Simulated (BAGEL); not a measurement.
# CH3NS (thioformamide) at B3LYP/aug-cc-pVDZ (density fitting with cc-pvqz-jkfit)

Aim: the energy change on altering one bond length of CH3NS (thioformamide) at B3LYP/aug-cc-pVDZ (density fitting with cc-pvqz-jkfit), from 2 runs. 

Program for the calculation: BAGEL 1.2.2.

4 further runs of the same task are left out: 4 set aside as unsound or not needed.

**Experimental background.**

**Q: What are the rotational constants in the ground state?**
A: Millimeter-wave absorption of the vapour at room temperature and about 10 Pa gives A₀ = 61754.8024 ± 0.0081, B₀ = 6101.80024 ± 0.00014 and C₀ = 5549.82889 ± 0.00013 MHz for the parent isotopologue [1]. The uncertainties are one standard deviation, and the constants refer to the A-reduction; the S-reduction moves B and C by about 0.03 MHz, far more than their errors [1]. Zero-point motion separates these constants from equilibrium ones by up to roughly 1%, so a calculated geometry needs a vibrational correction before a finer comparison.

**Q: How do isotopic substitution and vibrational excitation change them?**
A: Samples of natural abundance gave A₀, B₀ and C₀ as follows: 61632.104, 5952.38931 and 5424.98705 MHz for ³⁴S; 60002.038, 6085.09318 and 5521.38188 MHz for ¹³C; 61319.746, 5919.64877 and 5395.37815 MHz for ¹⁵N [1]. Their uncertainties are below 0.1 MHz in A₀ and below 0.001 MHz in B₀ and C₀ [1].
For the parent species, A, B and C are 61118.626, 6098.12788 and 5552.46610 MHz in v₁₂ = 1, and 61890.776, 6101.04527 and 5544.50067 MHz in v₉ = 1 [1]. These two states were fitted with Coriolis coupling between them [1], so their constants depend on how that coupling is modelled. The ground-state set is therefore the cleaner test of a computed structure.

**Q: What is known of the dipole moment?**
A: The component along the a axis is 3.99 ± 0.02 D, a value quoted from earlier work, which found the b-component to be weak [1].

**Q: Where are the infrared bands?**
A: In solid argon at 3 K the strongest bands lie at 3519.4, 3402.2, 1597.6, 1432.0, 1287.6 and 393.1 cm⁻¹ [2]. By position, the upper two are the antisymmetric and symmetric NH₂ stretches. All six are observed band positions in a host, not harmonic frequencies of the free molecule.

**Q: Which bands from the same experiments belong to another molecule?**
A: UV irradiation of the matrix produces new bands, assigned to four conformers of the thiolimine tautomer, HN=CH–SH [2]. They should not be set beside a calculation on thioformamide. In the labels below, the first letter gives the S–H orientation and the second the N–H orientation (c for s-cis, t for s-trans).
The CN torsion is placed at 940.0 cm⁻¹ for cc and 912.7 cm⁻¹ for tc [2]. The N–H bend is placed at 1162.2 cm⁻¹ for cc, at 1171.8 and 1173.2 cm⁻¹ for ct, and at 1176.9 cm⁻¹ for tt [2]. Four further bands, at 1346.2 (ct), 1349.3 (cc), 1352.7 (tc) and 1358.0 cm⁻¹ (tt), are described as C–H stretches [2], though their position is that of a C–H bend. The conformers were told apart by their response to the irradiation wavelength and with the help of computed spectra [2], so the closely spaced bands are not an independent check on such calculations.

Sources

[1] "Millimeter- and submillimeter-wave spectroscopy of thioformamide and interstellar search toward Sgr B2(N)" (2020, arXiv:2009.07592)
[2] "Characterization of the Simplest Thiolimine: The Higher Energy Tautomer of Thioformamide" (2021, doi:10.1002/chem.202005188)

This is context; the session makes no direct comparison.

### Step 1. The system as given

The species is CH3NS (6 atoms), meant as a singlet with charge 0. SMILES: `NC=S`. The shape is that of a PBE0-D4/def2-TZVP optimisation. This is one conformer, not always the lowest.

Bond lengths: N1–C2 1.334 Å, C2–S3 1.630 Å, N1–H4 1.007 Å, N1–H5 1.005 Å, C2–H6 1.092 Å. Angles: N1–C2–S3 126.0°, N1–C2–H6 112.7°, S3–C2–H6 121.3°, C2–N1–H4 119.2°, C2–N1–H5 121.6°, H4–N1–H5 119.2°.

### Step 2. The energy at B3LYP/aug-cc-pVDZ (density fitting with cc-pvqz-jkfit)

File input.json:

```json
{ "bagel" : [

{
  "title" : "molecule",
  "basis" : "aug-cc-pvdz.json",
  "df_basis" : "cc-pvqz-jkfit",
  "angstrom" : "true",
  "geometry" : [
    { "atom" : "N", "xyz" : [      -0.636300,      -0.048520,      -0.353380 ] },
    { "atom" : "C", "xyz" : [       0.513110,       0.141070,       0.297200 ] },
    { "atom" : "S", "xyz" : [       1.569440,      -1.020450,       0.735440 ] },
    { "atom" : "H", "xyz" : [      -0.905950,      -0.983900,      -0.612500 ] },
    { "atom" : "H", "xyz" : [      -1.239950,       0.718840,      -0.591650 ] },
    { "atom" : "H", "xyz" : [       0.699650,       1.192950,       0.524900 ] }
  ]
},

{ "title" : "ks", "xc_func" : "b3lyp" },

{ "title" : "print", "file" : "orbitals.molden", "orbitals" : "true" }

]}
```

The basis set aug-cc-pVDZ is read from a file made from the Basis Set Exchange's data (not shown).

Command:

```bash
$ BAGEL_NUM_THREADS=1 BAGEL input.json > input.out
```

Output:

```text
* using 1 threads per process

  ===============================================================
  ===============================================================

  *** Geometry ***

  { "atom" : "N", "xyz" : [     -1.202433,     -0.091690,     -0.667791 ] },
  { "atom" : "C", "xyz" : [      0.969637,      0.266584,      0.561627 ] },
  { "atom" : "S", "xyz" : [      2.965812,     -1.928371,      1.389780 ] },
  { "atom" : "H", "xyz" : [     -1.711997,     -1.859302,     -1.157457 ] },
  { "atom" : "H", "xyz" : [     -2.343166,      1.358411,     -1.118056 ] },
  { "atom" : "H", "xyz" : [      1.322147,      2.254349,      0.991917 ] },

  Number of auxiliary basis functions:      513

  Since a DF basis is specified, we compute 2- and 3-index integrals:
    o Being stored without compression. Storage requirement is 0.041 GB

  Number of basis functions:      100
  Number of electrons      :       32

    * METHOD: MOLECULE                             0.26

  *** Kohn-Sham DFT ***

    * Removing 9861 points whose weight is below 1.00e-10
    * Grid points: 79575

  === Nuclear Repulsion ===
    95.0918299023

       - DIIS with orbital gradients will be used.

  === KS iteration (b3lyp / aug-cc-pvdz.json) ===
      0       -474.08821508          0.08577829           0.31
      1       -467.46507162          0.19038005           0.30
      2       -468.01803378          0.12064000           0.30
      3       -474.25820359          0.18662816           0.31
      4       -489.50578777          0.08385013           0.33
      5       -491.49305622          0.05892881           0.32
      6       -492.48922826          0.03110115           0.33
      7       -492.37684784          0.03232497           0.32
      8       -492.79118194          0.01332409           0.32
      9       -492.88128639          0.00438382           0.31
     10       -492.88805975          0.00097514           0.33
     11       -492.88881971          0.00011234           0.32
     12       -492.88882684          0.00006646           0.32
     13       -492.88882831          0.00002346           0.32
     14       -492.88882851          0.00000366           0.33
     15       -492.88882852          0.00000083           0.33
     16       -492.88882852          0.00000034           0.33
     17       -492.88882852          0.00000034           0.32
     18       -492.88882852          0.00000003           0.32
     19       -492.88882852          0.00000001           0.32
    * SCF iteration converged.

    * Permanent dipole moment:
           (    1.373885,    -0.808918,     0.653981) a.u.

    * METHOD: KS                                   6.77

    * METHOD: PRINT                                0.02

  ===============================================================
```

It took 7.2 s on 1 thread of Arm Neoverse V2, shared host; peak memory 0.38 GiB.

### Step 3. The distorted shape

File dft.json:

```json
{ "bagel": [

{
  "title": "molecule",
  "basis": "aug-cc-pvdz.json",
  "df_basis": "cc-pvqz-jkfit",
  "angstrom": true,
  "geometry": [
    { "atom": "N", "xyz": [      -1.210969,      -0.143309,      -0.678650 ] },
    { "atom": "C", "xyz": [       0.513110,       0.141070,       0.297200 ] },
    { "atom": "S", "xyz": [       1.569440,      -1.020450,       0.735440 ] },
    { "atom": "H", "xyz": [      -1.480619,      -1.078689,      -0.937770 ] },
    { "atom": "H", "xyz": [      -1.814619,       0.624051,      -0.916920 ] },
    { "atom": "H", "xyz": [       0.699650,       1.192950,       0.524900 ] }
  ]
},

{
  "title": "ks",
  "xc_func": "b3lyp",
  "charge": 0
},

{
  "title": "print",
  "file": "orbitals.molden",
  "orbitals": true
}

]}
```

The basis set aug-cc-pVDZ is read from a file made from the Basis Set Exchange's data (not shown).

Command:

```bash
$ BAGEL_NUM_THREADS=1 BAGEL dft.json > dft.out
```

Output:

```text
* using 1 threads per process

  ===============================================================
  ===============================================================

  *** Geometry ***

  { "atom" : "N", "xyz" : [     -2.288400,     -0.270815,     -1.282463 ] },
  { "atom" : "C", "xyz" : [      0.969637,      0.266584,      0.561627 ] },
  { "atom" : "S", "xyz" : [      2.965812,     -1.928371,      1.389780 ] },
  { "atom" : "H", "xyz" : [     -2.797964,     -2.038427,     -1.772128 ] },
  { "atom" : "H", "xyz" : [     -3.429133,      1.179285,     -1.732728 ] },
  { "atom" : "H", "xyz" : [      1.322147,      2.254349,      0.991917 ] },

  Number of auxiliary basis functions:      513

  Since a DF basis is specified, we compute 2- and 3-index integrals:
    o Being stored without compression. Storage requirement is 0.041 GB

  Number of basis functions:      100
  Number of electrons      :       32

    * METHOD: MOLECULE                             0.26

  *** Kohn-Sham DFT ***

    * Removing 8768 points whose weight is below 1.00e-10
    * Grid points: 80668

  === Nuclear Repulsion ===
    83.3100661373

       - DIIS with orbital gradients will be used.

  === KS iteration (b3lyp / aug-cc-pvdz.json) ===
      0       -469.80725762          0.06921176           0.31
      1       -450.87357119          0.14310569           0.33
      2       -463.98070517          0.09239304           0.30
      3       -470.14454616          0.16308430           0.29
      4       -476.58292872          0.15712326           0.30
      5       -477.05343555          0.15534065           0.29
      6       -476.86780951          0.15658823           0.28
      7       -464.64449135          0.16893034           0.28
      8       -464.99530721          0.11346951           0.29
      9       -480.38455878          0.12320943           0.29
     10       -490.68933452          0.06663164           0.29
     11       -492.28503631          0.03277792           0.30
     12       -490.82282983          0.05579830           0.29
     13       -492.68021129          0.01411649           0.30
     14       -492.74800187          0.00616528           0.30
     15       -492.77134809          0.00129279           0.29
     16       -492.77194907          0.00069080           0.31
     17       -492.77214017          0.00022035           0.31
     18       -492.77216648          0.00002414           0.30
     19       -492.77216675          0.00001677           0.31
     20       -492.77216691          0.00000553           0.31
     21       -492.77216692          0.00000444           0.31
     22       -492.77216693          0.00000078           0.31
     23       -492.77216693          0.00000033           0.31
     24       -492.77216693          0.00000029           0.29
     25       -492.77216693          0.00000004           0.29
     26       -492.77216693          0.00000003           0.28
     27       -492.77216693          0.00000001           0.29
    * SCF iteration converged.

    * Permanent dipole moment:
           (    0.106353,    -0.409548,     0.009258) a.u.

    * METHOD: KS                                   8.71

    * METHOD: PRINT                                0.02

  ===============================================================
```

Wall time 9.3 s (1 thread of Arm Neoverse V2, shared host); peak memory 0.39 GiB.

### Step 4. Outcome

Level: B3LYP/aug-cc-pVDZ (density fitting with cc-pvqz-jkfit).

| quantity | value |
| --- | --- |
| first shape: total energy | -492.88883 Eh |
| first shape: dipole moment | 4.38 D |
| first shape: HOMO energy | -6.08 eV |
| first shape: LUMO energy | -1.32 eV |
| first shape: HOMO–LUMO gap | 4.76 eV |
| distorted shape: total energy | -492.77217 Eh |
| distorted shape: dipole moment | 1.08 D |
| distorted shape: HOMO energy | -6.59 eV |
| distorted shape: LUMO energy | -2.89 eV |
| distorted shape: HOMO–LUMO gap | 3.70 eV |
| energy change with the N1–C2 bond stretched from 1.334 to 2.001 Å | 3.175 eV |

In words: With the N1–C2 bond stretched from 1.334 to 2.001 Å the energy rises by 3.17 eV (73 kcal/mol). The first shape isn't relaxed at this level, so the change isn't measured from a minimum. A restricted reference can't describe the breaking bond well at this length.
